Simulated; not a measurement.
**SiH3 (doublet): one geometry, many settings at distance H1–H2 along a hydrogen transfer = 0.836 Å**

Aim: run SiH3 (doublet) at one geometry under a spread of methods and options, and see what each costs and gives.

Method: the settings change from run to run; program: unnamed code, Gaussian basis.

5 further runs of the same task are left out: 5 that didn't finish.

### 1 The geometry

The geometry derives from fragments relaxed apart (PBE0/def2-TZVP) and kept rigid, so it is no stationary point. A hydrogen atom is moved between rigid fragments.

4 atoms, charge 0, spin multiplicity 2.

Atoms are counted from 1 here; the program's logs count them from 0.

Bond lengths: H1–H2 0.836 Å, Si3–H4 1.532 Å.

### 2 CASCI(7,7)/STO-3G

The input, in.yaml:

```yaml
crystal:
  periodic: [false, false, false]
  atoms:
    - {symbol: H, position_ang: [-2.680936, 0.047936, 0.000000]}
    - {symbol: H, position_ang: [-1.844936, 0.047936, 0.000000]}
    - {symbol: Si, position_ang: [0.143064, 0.047936, 0.000000]}
    - {symbol: H, position_ang: [0.539498, -1.431577, 0.000000]}
basis:
  gaussian: {orbitals: STO-3G, point_charges: [{charge: 0.50, position_ang: [4.051, -0.518, 0.108]}]}
magnetization: {spin_polarized: false, initial_magnetization: 1}
correlation: {active_space: {window: {electrons: 7, orbitals: 7}, fixed_orbitals: true, states: [{multiplicity: 2, weights: [1, 1]}]}}
accuracy: high
scf: {lower_state_search: light}
output: {forces: true}
```

Launch:

```console
> dft run in.yaml --threads 1 --pin off --events-out ev --progress --plain --max-ram 2393MiB
```

Output:

```text
Functional definition: HF
  name "HF"
  cite "Fock, Z. Phys. 61, 126 (1930) doi:10.1007/BF01340294"
  parent pbe
  exchange = exact_x
  correlation = 0
177 factors; integrals over basis functions are off by at most 1.6e-8 eV
mean field evaluation 1: about -7813.3077 eV, gradient 6.1e0 eV
mean field evaluation 2: about -7813.3284 eV, gradient 6.0e0 eV
mean field evaluation 4: about -7813.6854 eV, gradient 2.7e-1 eV
mean field evaluation 8: about -7813.6860 eV, gradient 1.0e-2 eV
mean field evaluation 16: about -7813.7669 eV, gradient 8.8e-3 eV
mean field evaluation 32: about -7813.6855 eV, gradient 1.9e-1 eV
mean field -7813.76678253 eV, -287.1506328965 hartree, gradient 2.3e-8 eV, S^2 0.750000; 4 other end points of the search recorded, 0 dependent functions left out
reference -7813.76678253 eV, -287.1506328965 hartree; 9, 8 occupied and 3, 4 virtual orbitals, 177 factors
state -7815.41565658 eV, -287.2112279004 hartree
state -7815.33919403 eV, -287.2084179533 hartree
the calculation of the forces begins
Total energy: -7815.37742530 eV, -287.2098229268 hartree
Atom 0 at    -2.680936     0.047936     0.000000 Å, force     2.501379    -0.093626    -0.000110 eV/Å
Atom 1 at    -1.844936     0.047936     0.000000 Å, force    -3.547239     0.033336     0.000083 eV/Å
Atom 2 at     0.143064     0.047936     0.000000 Å, force     1.248852    -0.422667    -0.001683 eV/Å
Atom 3 at     0.539498    -1.431577     0.000000 Å, force    -0.216196     0.504941     0.001539 eV/Å
Dipole moment:    -0.012390     0.039783    -0.001110 e Å
```

Wall time 0.24 s (1 thread of Arm Neoverse V2, shared host).

From the report: 1,225 determinants; active occupations (of the averaged states) 1.97, 1.97, 1.95, 0.52, 0.52, 0.04, 0.03.

### 3 CISD/STO-3G

The input, in.yaml:

```yaml
crystal:
  periodic: [false, false, false]
  atoms:
    - {symbol: H, position_ang: [-2.680936, 0.047936, 0.000000]}
    - {symbol: H, position_ang: [-1.844936, 0.047936, 0.000000]}
    - {symbol: Si, position_ang: [0.143064, 0.047936, 0.000000]}
    - {symbol: H, position_ang: [0.539498, -1.431577, 0.000000]}
basis:
  gaussian: {orbitals: STO-3G}
magnetization: {spin_polarized: false, initial_magnetization: 1}
correlation: {active_space: {ras: {orbitals: [3, 1, 3], electrons: 7, max_holes: 2, max_particles: 2}, fixed_orbitals: true}}
accuracy: high
scf: {lower_state_search: full}
output: {forces: true}
```

Same command.

Output, cut to the lines that bear on the results:

```text
Functional definition: HF
  name "HF"
  cite "Fock, Z. Phys. 61, 126 (1930) doi:10.1007/BF01340294"
  parent pbe
[...]
177 factors; integrals over basis functions are off by at most 1.6e-8 eV
[...]
mean field -7813.80923295 eV, -287.1521929209 hartree, gradient 2.2e-8 eV, S^2 0.750000; 9 other end points of the search recorded, 0 dependent functions left out
reference -7813.80923295 eV, -287.1521929209 hartree; 9, 8 occupied and 3, 4 virtual orbitals, 177 factors
state -7815.40155809 eV, -287.2107097903 hartree
[...]
Total energy: -7815.40155809 eV, -287.2107097903 hartree
Atom 0 at    -2.680936     0.047936     0.000000 Å, force     2.934487    -0.148882     0.000000 eV/Å
Atom 1 at    -1.844936     0.047936     0.000000 Å, force    -3.772970     0.134597     0.000000 eV/Å
Atom 2 at     0.143064     0.047936     0.000000 Å, force     1.111368    -0.618535    -0.000000 eV/Å
Atom 3 at     0.539498    -1.431577     0.000000 Å, force    -0.272885     0.632821     0.000000 eV/Å
Dipole moment:    -0.029425     0.040609     0.000000 e Å
```

Wall time 0.15 s (1 thread of Arm Neoverse V2, shared host).

From the report: 181 determinants.

### 4 CCSDT(Q)/6-31G

The input, in.yaml:

```yaml
crystal:
  periodic: [false, false, false]
  atoms:
    - {symbol: H, position_ang: [-2.680936, 0.047936, 0.000000]}
    - {symbol: H, position_ang: [-1.844936, 0.047936, 0.000000]}
    - {symbol: Si, position_ang: [0.143064, 0.047936, 0.000000]}
    - {symbol: H, position_ang: [0.539498, -1.431577, 0.000000]}
basis:
  gaussian: {orbitals: 6-31G}
magnetization: {spin_polarized: false, initial_magnetization: 1}
hamiltonian: {xc: {name: r2SCAN}}
correlation: {method: ccsdt_q, electrons: outside_noble_gas}
```

The command is unchanged.

Output, cut to the lines that bear on the results:

```text
Functional definition: r2SCAN
  name "r2SCAN"
  cite "Furness, Kaplan, Ning, Perdew & Sun, J. Phys. Chem. Lett. 11, 8208 (2020) doi:10.1021/acs.jpclett.0c02405"
  cite "Furness, Kaplan, Ning, Perdew & Sun, J. Phys. Chem. Lett. 11, 9248 (2020) doi:10.1021/acs.jpclett.0c03077"
  parent r2scan
[...]
385 factors; integrals over basis functions are off by at most 1.4e-7 eV
[...]
mean field -7920.68394354 eV, -291.0797660926 hartree, gradient 1.0e-6 eV, S^2 0.750000; 6 other end points of the search recorded, 0 dependent functions left out
[...]
5 core orbitals not correlated: weight in the atoms' cores, before any rotation towards them, 1.000 or more for the frozen orbitals, at most 0.000 for the correlated occupied ones
reference -7904.67618946 eV, -290.4914919807 hartree; 4, 3 occupied and 10, 11 virtual orbitals, 385 factors
second order -1.46694409 eV of doubles, -0.14087798 eV of singles
cycle   1  -1.99436834 eV  change   -3.9e-1 eV  update   5.9e-2
[...]
cycle  18  -2.23309018 eV  change   -2.5e-8 eV  update   4.5e-7
perturbative correction -0.00089347 eV, -0.0000328345 hartree
Total energy: -7906.91017311 eV, -290.5735893655 hartree
```

It took 3.7 s on 1 thread of Arm Neoverse V2, shared host.

From the report: correlation -2.2340 eV; T1 0.023; largest double amplitude 0.09. The orbitals are Kohn-Sham ones, so correlation energy and T1 don't compare with those on Hartree-Fock orbitals.

### 5 MRCISD+Q(relaxed)(1,6)/6-31G

in.yaml, as its differences from that of step 4:

```diff
@@ -10,3 +10,2 @@
 magnetization: {spin_polarized: false, initial_magnetization: 1}
-hamiltonian: {xc: {name: r2SCAN}}
-correlation: {method: ccsdt_q, electrons: outside_noble_gas}
+correlation: {method: fic_mrcisd_q_relaxed, electrons: outside_noble_gas, active_space: {window: {electrons: 1, orbitals: 6}, states: [{multiplicity: 2, weights: [1, 0.5, 1, 0.5]}]}}
```

Launched as before.

Output, cut to the lines that bear on the results:

```text
Functional definition: HF
  name "HF"
  cite "Fock, Z. Phys. 61, 126 (1930) doi:10.1007/BF01340294"
  parent pbe
[...]
385 factors; integrals over basis functions are off by at most 1.4e-7 eV
[...]
mean field -7904.86587655 eV, -290.4984628528 hartree, gradient 1.8e-6 eV, S^2 0.750000; 6 other end points of the search recorded, 0 dependent functions left out
reference -7904.86587655 eV, -290.4984628528 hartree; 9, 8 occupied and 10, 11 virtual orbitals, 385 factors
state -7904.81193989 eV, -290.4964807170 hartree
state -7904.37630963 eV, -290.4804716002 hartree
state -7898.87636003 eV, -290.2783521804 hartree
state -7896.51540528 eV, -290.1915886936 hartree
contracted CI cycle   1: correlation 0.00000000 eV, 0.0000000000 hartree, residual 8.94e0 eV
contracted CI cycle   2: correlation -1.90111401 eV, -0.0698646511 hartree, residual 1.73e0 eV
contracted CI cycle   3: correlation -2.00763692 eV, -0.0737792961 hartree, residual 5.82e-1 eV
[...]
contracted CI cycle  90: correlation -2.68234894 eV, -0.0985745052 hartree, residual 2.57e-4 eV
contracted CI cycle  91: correlation -2.68234893 eV, -0.0985745051 hartree, residual 4.09e-4 eV
contracted CI cycle  92: correlation -2.68234893 eV, -0.0985745051 hartree, residual 1.65e-4 eV
contracted CI cycle  93: correlation -2.68234893 eV, -0.0985745051 hartree, residual 8.17e-4 eV
contracted CI cycle  94: correlation -2.68234893 eV, -0.0985745051 hartree, residual 1.78e-4 eV
contracted CI cycle  95: correlation -2.68234893 eV, -0.0985745051 hartree, residual 3.16e-4 eV
contracted CI cycle  96: correlation -2.68234893 eV, -0.0985745051 hartree, residual 5.52e-5 eV
contracted CI cycle  97: correlation -2.68234893 eV, -0.0985745051 hartree, residual 5.64e-5 eV
contracted CI cycle  98: correlation -2.68234893 eV, -0.0985745051 hartree, residual 2.12e-5 eV
state -7896.51540528 eV, -290.1915886936 hartree; corrected -7900.05524480 eV, -290.3216753965 hartree
WARN: 2 active orbitals are nearly empty or full. The corrections depend on them more than the energy does, and are more stable in an active space without them
Total energy: -7904.57068993 eV, -290.4876149445 hartree
```

Run time: 2.6 s. Hardware: 1 thread of Arm Neoverse V2, shared host.

The report marks this result as in doubt.

### 6 CASCI(1,3)/6-31G*

The input, in.yaml:

```yaml
crystal:
  periodic: [false, false, false]
  atoms:
    - {symbol: H, position_ang: [-2.680936, 0.047936, 0.000000]}
    - {symbol: H, position_ang: [-1.844936, 0.047936, 0.000000]}
    - {symbol: Si, position_ang: [0.143064, 0.047936, 0.000000]}
    - {symbol: H, position_ang: [0.539498, -1.431577, 0.000000]}
basis:
  gaussian: {orbitals: "6-31G*", point_charges: [{charge: -0.50, position_ang: [3.556, 0.075, 0.452]}]}
magnetization: {spin_polarized: false, initial_magnetization: 1}
correlation: {active_space: {window: {electrons: 1, orbitals: 3}, fixed_orbitals: true}}
output: {forces: true}
```

Same command.

Output, cut to the lines that bear on the results:

```text
Functional definition: HF
  name "HF"
  cite "Fock, Z. Phys. 61, 126 (1930) doi:10.1007/BF01340294"
  parent pbe
[...]
261 factors; integrals over basis functions are off by at most 9.8e-4 eV
[...]
mean field -7905.45504297 eV, -290.5201143193 hartree, gradient 6.3e-6 eV, S^2 0.750000; 4 other end points of the search recorded, 0 dependent functions left out
reference -7905.45504297 eV, -290.5201143193 hartree; 9, 8 occupied and 16, 17 virtual orbitals, 261 factors
state -7905.45504297 eV, -290.5201143193 hartree
[...]
Total energy: -7905.45504297 eV, -290.5201143193 hartree
Atom 0 at    -2.680936     0.047936     0.000000 Å, force     2.654578    -0.195539    -0.021424 eV/Å
Atom 1 at    -1.844936     0.047936     0.000000 Å, force    -3.671951     0.082730     0.012096 eV/Å
Atom 2 at     0.143064     0.047936     0.000000 Å, force     1.517120    -0.089605     0.044425 eV/Å
Atom 3 at     0.539498    -1.431577     0.000000 Å, force    -0.324264     0.200085    -0.001329 eV/Å
Dipole moment:     0.003394    -0.084716     0.020181 e Å
```

It took 0.18 s on 1 thread of Arm Neoverse V2, shared host.

From the report: 3 determinants; active occupations 1.00, 0.00, 0.00. With so small a space the active step adds no correlation: the energy is the mean field's.

### 7 CCSD on UHF/6-31++G**

The input, in.yaml:

```yaml
crystal:
  periodic: [false, false, false]
  atoms:
    - {symbol: H, position_ang: [-2.680936, 0.047936, 0.000000]}
    - {symbol: H, position_ang: [-1.844936, 0.047936, 0.000000]}
    - {symbol: Si, position_ang: [0.143064, 0.047936, 0.000000]}
    - {symbol: H, position_ang: [0.539498, -1.431577, 0.000000]}
basis:
  gaussian: {orbitals: "6-31++G**"}
magnetization: {spin_polarized: true, initial_magnetization: 1}
correlation: {method: ccsd, electrons: outside_noble_gas}
```

Launched as before.

Output, cut to the lines that bear on the results:

```text
Functional definition: HF
  name "HF"
  cite "Fock, Z. Phys. 61, 126 (1930) doi:10.1007/BF01340294"
  parent pbe
[...]
361 factors; integrals over basis functions are off by at most 1.1e-3 eV
[...]
mean field -7905.57570427 eV, -290.5245485404 hartree, gradient 2.0e-6 eV, S^2 0.763941; 12 other end points of the search recorded, 0 dependent functions left out
determinant -7905.57570427 eV, -290.5245485404 hartree, with singles and doubles -7908.86967675 eV, -290.6455997960 hartree
determinant -7905.23187352 eV, -290.5119129934 hartree, with singles and doubles -7908.53218662 eV, -290.6331972627 hartree
determinant -7903.10844966 eV, -290.4338786057 hartree, with singles and doubles -7906.41005712 eV, -290.5552104418 hartree
determinant -7903.08685703 eV, -290.4330850911 hartree, with singles and doubles -7906.21183570 eV, -290.5479259390 hartree
determinant -7902.95518603 eV, -290.4282462710 hartree, with singles and doubles -7906.11125273 eV, -290.5442295833 hartree
determinant -7902.23599000 eV, -290.4018163046 hartree, with singles and doubles -7905.49154194 eV, -290.5214556318 hartree
determinant -7905.57570427 eV, -290.5245485404 hartree, with singles and doubles -7908.84752967 eV, -290.6447859061 hartree
determinant -7905.23187352 eV, -290.5119129934 hartree, with singles and doubles -7908.51205743 eV, -290.6324575284 hartree
5 core orbitals not correlated: weight in the atoms' cores, before any rotation towards them, 1.000 or more for the frozen orbitals, at most 0.000 for the correlated occupied ones
reference -7905.57570427 eV, -290.5245485404 hartree; 4, 3 occupied and 32, 33 virtual orbitals, 361 factors
second order -2.48713041 eV of doubles, -0.00000000 eV of singles
cycle   1  -3.27182598 eV  change   -5.8e-7 eV  update   2.6e-6
Total energy: -7908.84753026 eV, -290.6447859276 hartree
```

Wall time 1.7 s (1 thread of Arm Neoverse V2, shared host).

From the report: ⟨S²⟩ of the determinant 0.764 (pure doublet: 0.75); correlation -3.2718 eV; T1 0.015; largest double amplitude 0.07.

### 8 CISD/def2-TZVP

in.yaml, as its differences from that of step 7:

```diff
@@ -8,4 +8,4 @@
 basis:
-  gaussian: {orbitals: "6-31++G**"}
-magnetization: {spin_polarized: true, initial_magnetization: 1}
-correlation: {method: ccsd, electrons: outside_noble_gas}
+  gaussian: {orbitals: def2-TZVP}
+magnetization: {spin_polarized: false, initial_magnetization: 1}
+correlation: {active_space: {ras: {orbitals: [8, 1, 46], electrons: 17, max_holes: 2, max_particles: 2}, fixed_orbitals: true}}
```

Launched as before.

Output:

```text
Functional definition: HF
  name "HF"
  cite "Fock, Z. Phys. 61, 126 (1930) doi:10.1007/BF01340294"
  parent pbe
  exchange = exact_x
  correlation = 0
367 factors; integrals over basis functions are off by at most 2.0e-3 eV
mean field evaluation 1: about -7905.5136 eV, gradient 8.5e0 eV
mean field evaluation 2: about -7905.5143 eV, gradient 8.5e0 eV
mean field evaluation 4: about -7906.0587 eV, gradient 5.8e-1 eV
mean field evaluation 8: about -7906.0594 eV, gradient 6.4e-3 eV
mean field evaluation 16: about -7905.6654 eV, gradient 4.2e-1 eV
mean field evaluation 32: about -7906.0597 eV, gradient 1.7e-1 eV
mean field -7906.05939922 eV, -290.5423240020 hartree, gradient 1.6e-6 eV, S^2 0.750000; 6 other end points of the search recorded, 0 dependent functions left out
reference -7906.05939922 eV, -290.5423240020 hartree; 9, 8 occupied and 46, 47 virtual orbitals, 367 factors
state -7912.44132297 eV, -290.7768553739 hartree
Total energy: -7912.44132297 eV, -290.7768553739 hartree
```

Run time: 18 s. Hardware: 1 thread of Arm Neoverse V2, shared host.

From the report: 188,336 determinants.

### 9 All runs side by side

 † marks a result that the program doubts.

```tsv
level	correlated	functions	energy (eV)	time
CASCI(7,7)/STO-3G (mean of several states, beside a point charge)		12	-7815.3774	0.24 s
CISD/STO-3G	valence	12	-7815.4016	0.15 s
CCSDT(Q)/6-31G (on r2SCAN orbitals)	outside noble gas	19	-7906.9102	3.7 s
MRCISD+Q(relaxed)(1,6)/6-31G (mean of several states) †	outside noble gas	19	-7904.5707	2.6 s
CASCI(1,3)/6-31G* (beside a point charge)		25	-7905.4550	0.18 s
CCSD on UHF/6-31++G**	outside noble gas	41	-7908.8475	1.7 s
CISD/def2-TZVP	all	55	-7912.4413	18 s
```

### 10 Summary of results

| quantity | value |
| --- | --- |
| runs | 7 |
| quickest | CISD/STO-3G, 0.15 s |
| slowest | CISD/def2-TZVP, 18 s |

In words: Total energies in different bases, with other cores or another treatment of relativity can't be set against each other. CISD/def2-TZVP took 120 times as long as CISD/STO-3G; the jobs differ in more than the method.
